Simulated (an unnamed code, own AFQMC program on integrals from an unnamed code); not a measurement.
**CH₆N₃+ (singlet): AFQMC on the coupled-cluster ladder, def2-TZVP**

Aim: compute CH₆N₃+ (singlet) with auxiliary-field quantum Monte Carlo on the same integrals as coupled cluster, and set the energies side by side.

The runs use the unnamed code, Gaussian basis, and an in-house AFQMC program on its integrals; all values are calculated; def2-TZVP, frozen cores.

Plan: PBE (unrestricted); r2SCAN (unrestricted); CCSD(T) on RHF; PBE0 (unrestricted); B3LYP (unrestricted); CCSD(T) on RHF; wB97M-V (unrestricted); B2PLYP (unrestricted); CCSD(T) on RHF; Phaseless AFQMC, CISD trial on RHF; Phaseless AFQMC, single-determinant trial on RHF; UHF.

1 further run of the same task is left out (it didn't finish).

## Step 1: What is computed

The geometry is a PBE0/def2-SVP stationary point (not a proven minimum).

10 atoms, charge 1, spin multiplicity 1.

Atoms are counted from 1 here; the program's logs count them from 0.

Bond lengths: N1–C2 1.331 Å, N1–H5 1.012 Å, N1–H6 1.012 Å, C2–N3 1.331 Å, C2–N4 1.331 Å, N3–H7 1.012 Å, N3–H8 1.012 Å, N4–H9 1.012 Å, N4–H10 1.012 Å. Angles: C2–N1–H5 121.5°, C2–N1–H6 121.5°, H5–N1–H6 116.9°, N1–C2–N3 120.0°, N1–C2–N4 120.0°, N3–C2–N4 120.0°, C2–N3–H7 121.5°, C2–N3–H8 121.5°, H7–N3–H8 116.9°, C2–N4–H9 121.5°, C2–N4–H10 121.5°, H9–N4–H10 116.9°.

## Step 2: PBE (unrestricted)

The input, in.yaml:

```yaml
crystal:
  periodic: [false, false, false]
  atoms:
    - {symbol: N, position_ang: [-1.117264, 0.513733, -0.508475]}
    - {symbol: C, position_ang: [-0.000012, -0.000015, 0.000015]}
    - {symbol: N, position_ang: [0.512960, -1.115565, -0.512975]}
    - {symbol: N, position_ang: [0.604267, 0.601789, 1.021499]}
    - {symbol: H, position_ang: [-1.595996, 0.075500, -1.285042]}
    - {symbol: H, position_ang: [-1.527579, 1.360896, -0.136661]}
    - {symbol: H, position_ang: [1.361230, -1.526570, -0.144463]}
    - {symbol: H, position_ang: [0.072840, -1.592411, -1.289635]}
    - {symbol: H, position_ang: [1.454876, 0.231643, 1.426152]}
    - {symbol: H, position_ang: [0.234688, 1.450998, 1.429595]}
basis:
  gaussian: {orbitals: def2-TZVP}
total_charge: 1
magnetization: {spin_polarized: true, initial_magnetization: 0}
hamiltonian: {xc: {name: PBE}}
output: {orbitals: {seedname: orbitals}}
```

The run is started by

```console
$ dft run in.yaml --threads 1 --pin off --events-out ev --progress --plain --max-ram 8192MiB --backend cpu
```

The log of the run:

```text
Functional definition: PBE
  name "PBE"
  cite "Perdew, Burke & Ernzerhof, Phys. Rev. Lett. 77, 3865 (1996) doi:10.1103/PhysRevLett.77.3865"
  parent pbe
  parameter kappa = 0.804
  parameter beta = 0.06672455060314922
  exchange = pbe_x(kappa = kappa, mu = beta*pi^2/3)
  correlation = pbe_c(beta = beta)
909 factors; their error is unknown
mean field evaluation 1: about -5571.0082 eV, gradient 8.1e1 eV
mean field evaluation 2: about -5538.9600 eV, gradient 1.1e2 eV
mean field evaluation 4: about -5594.7992 eV, gradient 3.8e0 eV
mean field evaluation 8: about -5594.8356 eV, gradient 3.5e-2 eV
mean field evaluation 16: about -5594.8356 eV, gradient 6.2e-6 eV
mean field -5594.83557528 eV, -205.6064150757 hartree, gradient 6.3e-6 eV, S^2 0.000000; 0 other end points of the search recorded, 0 dependent functions left out
reference -5594.83560336 eV, -205.6064161078 hartree; 16, 16 occupied and 144, 144 virtual orbitals, 909 factors
Total energy: -5594.83560336 eV, -205.6064161078 hartree
```

Run time: 3.4 s. Hardware: 1 thread of AMD EPYC 7R13 (Zen 3), shared host; peak memory 0.72 GiB.

From the report: ⟨S²⟩ of the determinant 0.000 (pure singlet: 0.00).

## Step 3: r2SCAN (unrestricted)

Changes to in.yaml since step 2:

```diff
@@ -17,3 +17,2 @@
 magnetization: {spin_polarized: true, initial_magnetization: 0}
-hamiltonian: {xc: {name: PBE}}
-output: {orbitals: {seedname: orbitals}}
+hamiltonian: {xc: {name: r2SCAN}}
```

The command is unchanged.

The log of the run:

```text
Functional definition: r2SCAN
  name "r2SCAN"
  cite "Furness, Kaplan, Ning, Perdew & Sun, J. Phys. Chem. Lett. 11, 8208 (2020) doi:10.1021/acs.jpclett.0c02405"
  cite "Furness, Kaplan, Ning, Perdew & Sun, J. Phys. Chem. Lett. 11, 9248 (2020) doi:10.1021/acs.jpclett.0c03077"
  parent r2scan
  parameter k0 = 0.174
  parameter k1 = 0.065
  parameter a1 = 4.9479
  exchange = r2scan_x(k0 = k0, k1 = k1, a1 = a1)
  correlation = r2scan_c
909 factors; their error is unknown
mean field evaluation 1: about -5578.4813 eV, gradient 7.4e1 eV
mean field evaluation 2: about -5565.6094 eV, gradient 8.9e1 eV
mean field evaluation 4: about -5598.4384 eV, gradient 1.4e0 eV
mean field evaluation 8: about -5598.4288 eV, gradient 3.0e-2 eV
mean field -5598.42882862 eV, -205.7384647005 hartree, gradient 2.8e-5 eV, S^2 0.000000; 0 other end points of the search recorded, 0 dependent functions left out
reference -5598.42883762 eV, -205.7384650313 hartree; 16, 16 occupied and 144, 144 virtual orbitals, 909 factors
Total energy: -5598.42883762 eV, -205.7384650313 hartree
```

Wall time 6.5 s (1 thread of AMD EPYC 7R13 (Zen 3), shared host); peak memory 0.72 GiB.

From the report: ⟨S²⟩ of the determinant 0.000 (pure singlet: 0.00).

## Step 4: CCSD(T) on RHF

Changes to in.yaml since step 3:

```diff
@@ -16,3 +16,3 @@
 total_charge: 1
-magnetization: {spin_polarized: true, initial_magnetization: 0}
-hamiltonian: {xc: {name: r2SCAN}}
+magnetization: {spin_polarized: false}
+correlation: {method: ccsd_t, electrons: outside_noble_gas, hamiltonian_folder: ham}
```

The run is started by

```console
$ dft run in.yaml --threads 1 --pin off --events-out ev --progress --plain --max-ram 24576MiB --backend cuda --devices 0, --max-vram 18GiB
```

The log of the run, cut to the lines that bear on the results:

```text
Functional definition: HF
  name "HF"
  cite "Fock, Z. Phys. 61, 126 (1930) doi:10.1007/BF01340294"
  parent pbe
[...]
1102 factors; integrals over basis functions are off by at most 8.8e-4 eV
[...]
mean field -5567.86682669 eV, -204.6153318452 hartree, gradient 1.8e-6 eV, S^2 0.000000; 0 other end points of the search recorded, 0 dependent functions left out
4 core orbitals not correlated: weight in the atoms' cores, before any rotation towards them, 1.000 or more for the frozen orbitals, at most 0.000 for the correlated occupied ones
reference -5567.86682669 eV, -204.6153318452 hartree; 12, 12 occupied and 144, 144 virtual orbitals, 1102 factors
second order -20.55391580 eV of doubles, -0.00000000 eV of singles
cycle   1  -20.74609670 eV  change   -1.9e-1 eV  update   8.8e-2
[...]
cycle   8  -21.27704008 eV  change    2.0e-5 eV  update   1.8e-5
perturbative correction -0.83265357 eV, -0.0305994544 hartree
Total energy: -5589.97652034 eV, -205.4278481004 hartree
```

Run time: 12 s. Hardware: 1 × NVIDIA H100 80GB HBM3 with 1 thread of AMD EPYC 7R13 (Zen 3), shared host; peak host memory 0.78 GiB.

From the report: correlation -22.1097 eV; T1 0.012; largest double amplitude 0.04.

This run also writes the integrals to the folder ham.

## Step 5: PBE0 (unrestricted)

Changes to in.yaml since step 4:

```diff
@@ -16,3 +16,4 @@
 total_charge: 1
-magnetization: {spin_polarized: false}
-correlation: {method: ccsd_t, electrons: outside_noble_gas, hamiltonian_folder: ham}
+magnetization: {spin_polarized: true, initial_magnetization: 0}
+hamiltonian: {xc: {name: PBE0}}
+output: {orbitals: {seedname: orbitals}}
```

The run is started by

```console
$ dft run in.yaml --threads 1 --pin off --events-out ev --progress --plain --max-ram 8192MiB --backend cpu
```

The log of the run:

```text
Functional definition: PBE0
  name "PBE0"
  cite "Adamo & Barone, J. Chem. Phys. 110, 6158 (1999) doi:10.1063/1.478522"
  cite "Perdew, Burke & Ernzerhof, Phys. Rev. Lett. 77, 3865 (1996) doi:10.1103/PhysRevLett.77.3865"
  parent pbe
  parameter a = 0.25
  parameter kappa = 0.804
  parameter beta = 0.06672455060314922
  exchange = (1 - a)*pbe_x(kappa = kappa, mu = beta*pi^2/3) + a*exact_x
  correlation = pbe_c(beta = beta)
909 factors; their error is unknown
mean field evaluation 1: about -5579.0840 eV, gradient 6.6e1 eV
mean field evaluation 2: about -5574.2354 eV, gradient 7.2e1 eV
mean field evaluation 4: about -5595.1547 eV, gradient 4.3e-1 eV
mean field evaluation 8: about -5595.1688 eV, gradient 2.7e-1 eV
mean field -5595.16902273 eV, -205.6186690434 hartree, gradient 3.0e-5 eV, S^2 0.000000; 0 other end points of the search recorded, 0 dependent functions left out
reference -5595.16904374 eV, -205.6186698157 hartree; 16, 16 occupied and 144, 144 virtual orbitals, 909 factors
Total energy: -5595.16904374 eV, -205.6186698157 hartree
```

Wall time 4.7 s (1 thread of AMD EPYC 7R13 (Zen 3), shared host); peak memory 0.72 GiB.

From the report: ⟨S²⟩ of the determinant 0.000 (pure singlet: 0.00).

## Step 6: B3LYP (unrestricted)

Changes to in.yaml since step 5:

```diff
@@ -17,3 +17,2 @@
 magnetization: {spin_polarized: true, initial_magnetization: 0}
-hamiltonian: {xc: {name: PBE0}}
-output: {orbitals: {seedname: orbitals}}
+hamiltonian: {xc: {name: B3LYP}}
```

Same command.

The log of the run:

```text
Functional definition: B3LYP
  name "B3LYP"
  cite "Stephens, Devlin, Chabalowski & Frisch, J. Phys. Chem. 98, 11623 (1994) doi:10.1021/j100096a001"
  cite "Becke, Phys. Rev. A 38, 3098 (1988) doi:10.1103/PhysRevA.38.3098"
  cite "Lee, Yang & Parr, Phys. Rev. B 37, 785 (1988) doi:10.1103/PhysRevB.37.785"
  cite "Vosko, Wilk & Nusair, Can. J. Phys. 58, 1200 (1980) doi:10.1139/p80-159"
  parameter a0 = 0.2
  parameter ax = 0.72
  parameter ac = 0.81
  exchange = (1 - a0 - ax)*slater_x + ax*b88_x + a0*exact_x
  correlation = (1 - ac)*vwn_rpa_c + ac*lyp_c
909 factors; their error is unknown
mean field evaluation 1: about -5582.4960 eV, gradient 7.3e1 eV
mean field evaluation 2: about -5571.2173 eV, gradient 8.6e1 eV
mean field evaluation 4: about -5601.6328 eV, gradient 1.1e0 eV
mean field evaluation 8: about -5601.6440 eV, gradient 2.1e-2 eV
mean field -5601.64401790 eV, -205.8566207273 hartree, gradient 3.8e-5 eV, S^2 0.000000; 0 other end points of the search recorded, 0 dependent functions left out
reference -5601.64421057 eV, -205.8566278075 hartree; 16, 16 occupied and 144, 144 virtual orbitals, 909 factors
Total energy: -5601.64421057 eV, -205.8566278075 hartree
```

Run time: 4.5 s. Hardware: 1 thread of AMD EPYC 7R13 (Zen 3), shared host; peak memory 0.72 GiB.

From the report: ⟨S²⟩ of the determinant 0.000 (pure singlet: 0.00).

## Step 7: CCSD(T) on RHF

Changes to in.yaml since step 6:

```diff
@@ -14,5 +14,5 @@
 basis:
-  gaussian: {orbitals: def2-TZVP}
+  gaussian: {orbitals: def2-TZVPP}
 total_charge: 1
-magnetization: {spin_polarized: true, initial_magnetization: 0}
-hamiltonian: {xc: {name: B3LYP}}
+magnetization: {spin_polarized: false}
+correlation: {method: ccsd_t, electrons: outside_noble_gas}
```

The run is started by

```console
$ dft run in.yaml --threads 1 --pin off --events-out ev --progress --plain --max-ram 24576MiB --backend cuda --devices 0, --max-vram 18GiB
```

The log of the run, cut to the lines that bear on the results:

```text
Functional definition: HF
  name "HF"
  cite "Fock, Z. Phys. 61, 126 (1930) doi:10.1007/BF01340294"
  parent pbe
[...]
1234 factors; integrals over basis functions are off by at most 1.1e-3 eV
[...]
mean field -5568.01028357 eV, -204.6206037883 hartree, gradient 2.9e-6 eV, S^2 0.000000; 0 other end points of the search recorded, 0 dependent functions left out
4 core orbitals not correlated: weight in the atoms' cores, before any rotation towards them, 1.000 or more for the frozen orbitals, at most 0.000 for the correlated occupied ones
reference -5568.01028357 eV, -204.6206037883 hartree; 12, 12 occupied and 192, 192 virtual orbitals, 1234 factors
second order -20.99328440 eV of doubles, -0.00000000 eV of singles
cycle   1  -21.14037705 eV  change   -1.5e-1 eV  update   8.7e-2
[...]
cycle   9  -21.66895908 eV  change    4.9e-6 eV  update   4.6e-6
perturbative correction -0.86174623 eV, -0.0316685899 hartree
Total energy: -5590.54098888 eV, -205.4485919365 hartree
```

Wall time 8 s (1 × NVIDIA H100 80GB HBM3 with 1 thread of AMD EPYC 7R13 (Zen 3), shared host); peak host memory 0.78 GiB.

From the report: correlation -22.5307 eV; T1 0.012; largest double amplitude 0.04.

## Step 8: wB97M-V (unrestricted)

Changes to in.yaml since step 7:

```diff
@@ -14,5 +14,6 @@
 basis:
-  gaussian: {orbitals: def2-TZVPP}
+  gaussian: {orbitals: def2-TZVP}
 total_charge: 1
-magnetization: {spin_polarized: false}
-correlation: {method: ccsd_t, electrons: outside_noble_gas}
+magnetization: {spin_polarized: true, initial_magnetization: 0}
+hamiltonian: {xc: {name: wB97M-V}}
+output: {orbitals: {seedname: orbitals}}
```

The run is started by

```console
$ dft run in.yaml --threads 1 --pin off --events-out ev --progress --plain --max-ram 8192MiB --backend cpu
```

The log of the run, cut to the lines that bear on the results:

```text
Functional definition: wB97M-V
  name "wB97M-V"
  cite "Mardirossian & Head-Gordon, J. Chem. Phys. 144, 214110 (2016) doi:10.1063/1.4952647"
  cite "Becke, J. Chem. Phys. 107, 8554 (1997) doi:10.1063/1.475007"
  cite "Vydrov & Van Voorhis, J. Chem. Phys. 133, 244103 (2010) doi:10.1063/1.3521275"
  # Of w^i u^j: cxij and so on, Table III.
[...]
  gx(w, u) = 1 - cx + cx01*u + cx10*w
  gss(w, u) = css00 + css04*u^4 + css10*w + css20*w^2 + css43*w^4*u^3
  gos(w, u) = cos00 + cos10*w + (cos20 + cos21*u)*w^2 + (cos60 + cos61*u)*w^6
[...]
      + integral(e_c_pw_mod_opposite_spin*gos(b97_w_opposite, b97_u_opposite)) + vv10(b, c)
909 factors; their error is unknown
255 factors; integrals over basis functions are off by at most 8.1e-6 eV
[...]
mean field -5599.24825792 eV, -205.7685781716 hartree, gradient 4.0e-5 eV, S^2 0.000000; 0 other end points of the search recorded, 0 dependent functions left out
reference -5599.24829295 eV, -205.7685794593 hartree; 16, 16 occupied and 144, 144 virtual orbitals, 909 factors
Total energy: -5599.24829295 eV, -205.7685794593 hartree
```

Wall time 14 s (1 thread of AMD EPYC 7R13 (Zen 3), shared host); peak memory 0.72 GiB.

From the report: ⟨S²⟩ of the determinant 0.000 (pure singlet: 0.00).

(Continued in part 2 of 2.)
